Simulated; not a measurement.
# HCl2 (doublet): correlated methods under varied settings at distance Cl1–H2 along a hydrogen transfer = 1.563 Å

What do other methods and options give for HCl2 (doublet) at this geometry, and how long do they take?

The runs use an electronic-structure code, Gaussian basis; the settings change from run to run.

9 further runs of the same task are left out: 8 that didn't finish, 1 set aside as unsound or not needed.

### Step 1. What is computed

The geometry derives from fragments relaxed apart (PBE0/def2-TZVP) and kept rigid, so it is no stationary point. A hydrogen atom is moved between rigid fragments.

3 atoms, charge 0, spin multiplicity 2.

Atoms are counted from 1 here; the program's logs count them from 0.

Bond lengths: Cl1–H2 1.563 Å, H2–Cl3 1.464 Å. Angles: Cl1–H2–Cl3 180.0°.

### Step 2. HF/def2-SVPD

in.yaml

```yaml
crystal:
  periodic: [false, false, false]
  atoms:
    - {symbol: Cl, position_ang: [0.000000, 0.000000, -1.530000]}
    - {symbol: H, position_ang: [0.000000, 0.000000, 0.033000]}
    - {symbol: Cl, position_ang: [0.000000, 0.000000, 1.497000]}
basis:
  gaussian: {orbitals: def2-SVPD}
magnetization: {spin_polarized: false, initial_magnetization: 1}
hamiltonian: {xc: hf}
output: {orbitals: {seedname: orbitals}}
```

Started as:

```
> dft run in.yaml --threads 1 --pin off --events-out ev --progress --plain --max-ram 2393MiB
```

Output:

```text
Functional definition: HF
  name "HF"
  cite "Fock, Z. Phys. 61, 126 (1930) doi:10.1007/BF01340294"
  parent pbe
  exchange = exact_x
  correlation = 0
571 factors; integrals over basis functions are off by at most 1.5e-3 eV
mean field evaluation 1: about -25012.7735 eV, gradient 1.0e1 eV
mean field evaluation 2: about -25012.7763 eV, gradient 1.0e1 eV
mean field evaluation 4: about -25013.2787 eV, gradient 1.3e0 eV
mean field evaluation 8: about -25013.3168 eV, gradient 2.3e-1 eV
mean field evaluation 16: about -25013.3184 eV, gradient 9.3e-6 eV
mean field evaluation 32: about -25013.2659 eV, gradient 2.2e-2 eV
mean field evaluation 64: about -25012.8235 eV, gradient 1.1e0 eV
mean field -25013.31839869 eV, -919.2224965156 hartree, gradient 1.8e-6 eV, S^2 0.750000; 1 other end points of the search recorded, 0 dependent functions left out
reference -25013.31839869 eV, -919.2224965156 hartree; 18, 17 occupied and 44, 45 virtual orbitals, 571 factors
Total energy: -25013.31839869 eV, -919.2224965156 hartree
```

Wall time 0.99 s (1 thread of Arm Neoverse V2, shared host).

### Step 3. HF/6-31G

Changes to in.yaml since step 2:

```diff
@@ -7,5 +7,5 @@
 basis:
-  gaussian: {orbitals: def2-SVPD}
+  gaussian: {orbitals: 6-31G}
 magnetization: {spin_polarized: false, initial_magnetization: 1}
 hamiltonian: {xc: hf}
-output: {orbitals: {seedname: orbitals}}
+output: {forces: true, orbitals: {seedname: orbitals}}
```

Same command.

Output, shortened:

```text
Functional definition: HF
  name "HF"
  cite "Fock, Z. Phys. 61, 126 (1930) doi:10.1007/BF01340294"
  parent pbe
[...]
312 factors; integrals over basis functions are off by at most 2.9e-4 eV
[...]
mean field -25019.13278489 eV, -919.4361712674 hartree, gradient 2.3e-5 eV, S^2 0.750000; 1 other end points of the search recorded, 0 dependent functions left out
[...]
reference -25019.13278489 eV, -919.4361712674 hartree; 18, 17 occupied and 10, 11 virtual orbitals, 312 factors
Total energy: -25019.13278489 eV, -919.4361712674 hartree
Atom 0 at     0.000000     0.000000    -1.530000 Å, force     0.000000    -0.000000    -1.441939 eV/Å
Atom 1 at     0.000000     0.000000     0.033000 Å, force     0.000000    -0.000000     2.493446 eV/Å
Atom 2 at     0.000000     0.000000     1.497000 Å, force    -0.000000    -0.000000    -1.051507 eV/Å
Dipole moment:     0.000000     0.000000    -0.202678 e Å
```

Run time: 0.27 s. Hardware: 1 thread of Arm Neoverse V2, shared host.

### Step 4. NEVPT4(SD)(5,5)/6-31G

Changes to in.yaml since step 3:

```diff
@@ -9,3 +9,3 @@
 magnetization: {spin_polarized: false, initial_magnetization: 1}
-hamiltonian: {xc: hf}
-output: {forces: true, orbitals: {seedname: orbitals}}
+correlation: {method: fic_nevpt4_sd, electrons: outside_noble_gas, active_space: {window: {electrons: 5, orbitals: 5}}}
+scf: {lower_state_search: off}
```

Launched as before.

Output, shortened:

```text
Functional definition: HF
  name "HF"
  cite "Fock, Z. Phys. 61, 126 (1930) doi:10.1007/BF01340294"
  parent pbe
[...]
312 factors; integrals over basis functions are off by at most 2.9e-4 eV
[...]
mean field -25019.13278489 eV, -919.4361712674 hartree, gradient 2.9e-6 eV, S^2 0.750000; 0 other end points of the search recorded, 0 dependent functions left out
reference -25019.13278489 eV, -919.4361712674 hartree; 18, 17 occupied and 10, 11 virtual orbitals, 312 factors
state -25020.16796813 eV, -919.4742135498 hartree
state -25020.16796813 eV, -919.4742135498 hartree; corrected -25022.08930326 eV, -919.5448213136 hartree
Total energy: -25022.08930326 eV, -919.5448213136 hartree
Checks for a lower state left out: stability, starts, cluster_reference, orbital_swaps, neighbouring_geometries, increment
```

Run time: 0.54 s. Hardware: 1 thread of Arm Neoverse V2, shared host.

From the report: 100 determinants; active occupations 1.99, 1.95, 1.00, 0.05, 0.01.

### Step 5. NEVPT2(5,3)/cc-pVDZ

in.yaml

```yaml
crystal:
  periodic: [false, false, false]
  atoms:
    - {symbol: Cl, position_ang: [0.000000, 0.000000, -1.530000]}
    - {symbol: H, position_ang: [0.000000, 0.000000, 0.033000]}
    - {symbol: Cl, position_ang: [0.000000, 0.000000, 1.497000]}
basis:
  gaussian: {orbitals: cc-pVDZ}
magnetization: {spin_polarized: false, initial_magnetization: 1}
correlation: {method: sc_nevpt2, electrons: outside_noble_gas, active_space: {window: {electrons: 5, orbitals: 3}}}
scf: {lower_state_search: off}
```

Same command.

Output, shortened:

```text
Functional definition: HF
  name "HF"
  cite "Fock, Z. Phys. 61, 126 (1930) doi:10.1007/BF01340294"
  parent pbe
[...]
436 factors; integrals over basis functions are off by at most 1.6e-3 eV
[...]
mean field -25021.14702002 eV, -919.5101930433 hartree, gradient 9.5e-6 eV, S^2 0.750000; 0 other end points of the search recorded, 0 dependent functions left out
reference -25021.14702002 eV, -919.5101930433 hartree; 18, 17 occupied and 23, 24 virtual orbitals, 436 factors
state -25021.14702002 eV, -919.5101930433 hartree
state -25021.14702002 eV, -919.5101930433 hartree; corrected -25028.79015200 eV, -919.7910729629 hartree
WARN: 2 active orbitals are nearly empty or full. The corrections depend on them more than the energy does, and are more stable in an active space without them
Total energy: -25028.79015200 eV, -919.7910729629 hartree
Checks for a lower state left out: stability, starts, cluster_reference, orbital_swaps, neighbouring_geometries, increment
```

Wall time 0.42 s (1 thread of Arm Neoverse V2, shared host).

From the report: 1 determinant; active occupations 2.00, 2.00, 1.00. The report marks this result as in doubt.

### Step 6. CCSD on UHF/cc-pVDZ

in.yaml

```yaml
crystal:
  periodic: [false, false, false]
  atoms:
    - {symbol: Cl, position_ang: [0.000000, 0.000000, -1.530000]}
    - {symbol: H, position_ang: [0.000000, 0.000000, 0.033000]}
    - {symbol: Cl, position_ang: [0.000000, 0.000000, 1.497000]}
basis:
  gaussian: {orbitals: cc-pVDZ}
magnetization: {spin_polarized: true, initial_magnetization: 1}
correlation: {method: ccsd, electrons: valence}
```

Same command.

Output, shortened:

```text
Functional definition: HF
  name "HF"
  cite "Fock, Z. Phys. 61, 126 (1930) doi:10.1007/BF01340294"
  parent pbe
[...]
436 factors; integrals over basis functions are off by at most 1.6e-3 eV
[...]
mean field -25021.46890855 eV, -919.5220222285 hartree, gradient 9.7e-7 eV, S^2 0.802023; 8 other end points of the search recorded, 0 dependent functions left out
determinant -25021.46890855 eV, -919.5220222285 hartree, with singles and doubles -25029.75591095 eV, -919.8265639496 hartree
determinant -25021.17157306 eV, -919.5110953505 hartree, with singles and doubles -25029.31414379 eV, -919.8103293058 hartree
determinant -25020.67332752 eV, -919.4927851649 hartree, with singles and doubles -25028.85249260 eV, -919.7933639373 hartree
determinant -25020.29884880 eV, -919.4790233256 hartree, with singles and doubles -25029.12493956 eV, -919.8033761787 hartree
determinant -25019.63721228 eV, -919.4547086320 hartree, with singles and doubles -25028.52371785 eV, -919.7812816884 hartree
determinant -25021.46890855 eV, -919.5220222285 hartree, with singles and doubles -25029.75611397 eV, -919.8265714105 hartree
determinant -25021.17157306 eV, -919.5110953505 hartree, with singles and doubles -25029.32689261 eV, -919.8107978163 hartree
10 core orbitals not correlated: weight in the atoms' cores, before any rotation towards them, 1.000 or more for the frozen orbitals, at most 0.000 for the correlated occupied ones
reference -25021.46890855 eV, -919.5220222285 hartree; 8, 7 occupied and 23, 24 virtual orbitals, 436 factors
second order -7.37313387 eV of doubles, -0.00000000 eV of singles
cycle   1  -8.28720755 eV  change   -2.1e-6 eV  update   2.1e-6
Total energy: -25029.75611610 eV, -919.8265714886 hartree
```

Wall time 2.7 s (1 thread of Arm Neoverse V2, shared host).

From the report: ⟨S²⟩ of the determinant 0.802 (pure doublet: 0.75); correlation -8.2872 eV; T1 0.013; largest double amplitude 0.08.

### Step 7. BCCD(T) on UHF/cc-pVDZ

Changes to in.yaml since step 6:

```diff
@@ -7,4 +7,5 @@
 basis:
-  gaussian: {orbitals: cc-pVDZ}
+  gaussian: {orbitals: cc-pVDZ, fitting: {mean_field: def2-universal-jkfit}}
 magnetization: {spin_polarized: true, initial_magnetization: 1}
-correlation: {method: ccsd, electrons: valence}
+correlation: {method: bccd_t, electrons: all}
+accuracy: high
```

Launched as before.

Output, shortened:

```text
Functional definition: HF
  name "HF"
  cite "Fock, Z. Phys. 61, 126 (1930) doi:10.1007/BF01340294"
  parent pbe
[...]
274 factors; integrals over basis functions are off by at most 2.0e-1 eV
[...]
mean field -25021.46759063 eV, -919.5219737958 hartree, gradient 2.6e-8 eV, S^2 0.802014; 8 other end points of the search recorded, 0 dependent functions left out
determinant -25021.46759063 eV, -919.5219737958 hartree, with singles and doubles -25030.04196868 eV, -919.8370763771 hartree
determinant -25021.17047179 eV, -919.5110548800 hartree, with singles and doubles -25029.59922161 eV, -919.8208057224 hartree
determinant -25020.67234833 eV, -919.4927491804 hartree, with singles and doubles -25029.13744814 eV, -919.8038358606 hartree
determinant -25020.29780599 eV, -919.4789850032 hartree, with singles and doubles -25029.40929916 eV, -919.8138262010 hartree
determinant -25019.63637166 eV, -919.4546777399 hartree, with singles and doubles -25028.80670827 eV, -919.7916813945 hartree
determinant -25021.46759063 eV, -919.5219737958 hartree, with singles and doubles -25030.04212375 eV, -919.8370820758 hartree
determinant -25021.17047179 eV, -919.5110548800 hartree, with singles and doubles -25029.61230744 eV, -919.8212866178 hartree
reference -25021.46759063 eV, -919.5219737958 hartree; 18, 17 occupied and 23, 24 virtual orbitals, 274 factors
second order -7.70310776 eV of doubles, -0.00000000 eV of singles
cycle   1  -8.56739851 eV  change    7.1e-3 eV  update   4.2e-3
[...]
cycle  16  -8.56755625 eV  change   -1.4e-9 eV  update   2.9e-9
perturbative correction -0.17044900 eV, -0.0062638854 hartree
Total energy: -25030.20559589 eV, -919.8430895661 hartree
```

Wall time 17 s (1 thread of Arm Neoverse V2, shared host).

From the report: ⟨S²⟩ of the determinant 0.802 (pure doublet: 0.75); correlation -8.7380 eV; largest double amplitude 0.08.

### Step 8. BCCD/cc-pVDZ

in.yaml

```yaml
crystal:
  periodic: [false, false, false]
  atoms:
    - {symbol: Cl, position_ang: [0.000000, 0.000000, -1.530000]}
    - {symbol: H, position_ang: [0.000000, 0.000000, 0.033000]}
    - {symbol: Cl, position_ang: [0.000000, 0.000000, 1.497000]}
basis:
  gaussian: {orbitals: cc-pVDZ}
magnetization: {spin_polarized: false, initial_magnetization: 1}
hamiltonian: {xc: {name: PBE0}}
correlation: {method: bccd, electrons: outside_noble_gas}
accuracy: high
scf: {lower_state_search: light}
output: {forces: true}
```

Same command.

Output, shortened:

```text
Functional definition: PBE0
  name "PBE0"
  cite "Adamo & Barone, J. Chem. Phys. 110, 6158 (1999) doi:10.1063/1.478522"
  cite "Perdew, Burke & Ernzerhof, Phys. Rev. Lett. 77, 3865 (1996) doi:10.1103/PhysRevLett.77.3865"
  parent pbe
[...]
806 factors; integrals over basis functions are off by at most 3.7e-9 eV
[...]
mean field -25051.72128815 eV, -920.6337766728 hartree, gradient 2.4e-8 eV, S^2 0.750000; 6 other end points of the search recorded, 0 dependent functions left out
[...]
10 core orbitals not correlated: weight in the atoms' cores, before any rotation towards them, 1.000 or more for the frozen orbitals, at most 0.000 for the correlated occupied ones
reference -25020.93256783 eV, -919.5023120704 hartree; 8, 7 occupied and 23, 24 virtual orbitals, 806 factors
second order -7.80070781 eV of doubles, -0.26090855 eV of singles
cycle   1  -8.56779975 eV  change   -5.0e-1 eV  update   5.0e-2
[...]
cycle  21  -8.74617509 eV  change   -1.4e-9 eV  update   1.1e-9
[...]
Total energy: -25029.67874292 eV, -919.8237280766 hartree
Atom 0 at     0.000000     0.000000    -1.530000 Å, force     0.000000    -0.000000    -0.050211 eV/Å
Atom 1 at     0.000000     0.000000     0.033000 Å, force    -0.000000     0.000000     0.707824 eV/Å
Atom 2 at     0.000000     0.000000     1.497000 Å, force    -0.000000    -0.000000    -0.657613 eV/Å
Dipole moment:     0.000000    -0.000000    -0.073080 e Å
```

It took 18 s on 1 thread of Arm Neoverse V2, shared host.

From the report: correlation -8.7462 eV; largest double amplitude 0.08.

### Step 9. CCSDTQ on UHF/STO-3G

in.yaml

```yaml
crystal:
  periodic: [false, false, false]
  atoms:
    - {symbol: Cl, position_ang: [0.000000, 0.000000, -1.530000]}
    - {symbol: H, position_ang: [0.000000, 0.000000, 0.033000]}
    - {symbol: Cl, position_ang: [0.000000, 0.000000, 1.497000]}
basis:
  gaussian: {orbitals: STO-3G}
magnetization: {spin_polarized: true, initial_magnetization: 1}
correlation: {method: ccsdtq, electrons: valence}
output: {forces: true}
```

Launched as before.

Output, shortened:

```text
Functional definition: HF
  name "HF"
  cite "Fock, Z. Phys. 61, 126 (1930) doi:10.1007/BF01340294"
  parent pbe
[...]
293 factors; integrals over basis functions are off by at most 4.1e-8 eV
[...]
mean field -24752.91229912 eV, -909.6527488660 hartree, gradient 1.4e-6 eV, S^2 0.791707; 8 other end points of the search recorded, 0 dependent functions left out
determinant -24752.91229912 eV, -909.6527488660 hartree, with singles and doubles -24753.60009961 eV, -909.6780250679 hartree
determinant -24752.39207132 eV, -909.6336308471 hartree, with singles and doubles -24752.91302304 eV, -909.6527754698 hartree
determinant -24751.65237361 eV, -909.6064474577 hartree, with singles and doubles -24752.12212604 eV, -909.6237105409 hartree
determinant -24751.35169317 eV, -909.5953976551 hartree, with singles and doubles -24752.68549533 eV, -909.6444139804 hartree
determinant -24751.01613412 eV, -909.5830660875 hartree, with singles and doubles -24752.26491649 eV, -909.6289579933 hartree
10 core orbitals not correlated: weight in the atoms' cores, before any rotation towards them, 1.000 or more for the frozen orbitals, at most 0.000 for the correlated occupied ones
reference -24752.91229912 eV, -909.6527488660 hartree; 8, 7 occupied and 1, 2 virtual orbitals, 293 factors
second order -0.40015461 eV of doubles, -0.00000000 eV of singles
cycle   1  -0.54054074 eV  change   -1.4e-1 eV  update   3.9e-2
[...]
cycle  11  -0.69121521 eV  change   -1.3e-8 eV  update   1.4e-7
[...]
Total energy: -24753.60351433 eV, -909.6781505565 hartree
Atom 0 at     0.000000     0.000000    -1.530000 Å, force     0.000000    -0.000000    -0.774351 eV/Å
Atom 1 at     0.000000     0.000000     0.033000 Å, force     0.000000     0.000000     0.431531 eV/Å
Atom 2 at     0.000000     0.000000     1.497000 Å, force    -0.000000     0.000000     0.342820 eV/Å
Dipole moment:     0.000000    -0.000000    -0.092382 e Å
```

It took 37 s on 1 thread of Arm Neoverse V2, shared host.

From the report: ⟨S²⟩ of the determinant 0.792 (pure doublet: 0.75); correlation -0.6912 eV; T1 0.009; largest double amplitude 0.12.

### Step 10. All runs side by side

Where basis and cores are those of an earlier UCCSDT(Q)/cc-pVDZ run (-25029.9423 eV), and the state is the same kind, the miss against it is given. † marks a result that the program doubts.

```
                          level         correlated  functions  energy (eV)  from UCCSDT(Q) (meV)    time
                   HF/def2-SVPD                            62  -25013.3184                        0.99 s
                       HF/6-31G                            28  -25019.1328                        0.27 s
          NEVPT4(SD)(5,5)/6-31G  outside noble gas         28  -25022.0893                        0.54 s
          NEVPT2(5,3)/cc-pVDZ †  outside noble gas         41  -25028.7902                1152.2  0.42 s
            CCSD on UHF/cc-pVDZ            valence         41  -25029.7561                 186.2   2.7 s
         BCCD(T) on UHF/cc-pVDZ                all         41  -25030.2056                          17 s
BCCD/cc-pVDZ (on PBE0 orbitals)  outside noble gas         41  -25029.6787                 263.6    18 s
           CCSDTQ on UHF/STO-3G            valence         19  -24753.6035                          37 s
```

### Step 11. Results

```
quantity                       value
    runs                           8
quickest            HF/6-31G, 0.27 s
 slowest  CCSDTQ on UHF/STO-3G, 37 s
```

What this shows: Total energies in different bases, with other cores or another treatment of relativity can't be set against each other. CCSDTQ on UHF/STO-3G took 137 times as long as HF/6-31G; the jobs differ in more than the method. Among the correlated runs with a miss given, it spans +186 to +1152 meV. Cores frozen from Kohn-Sham orbitals shift the total energy.
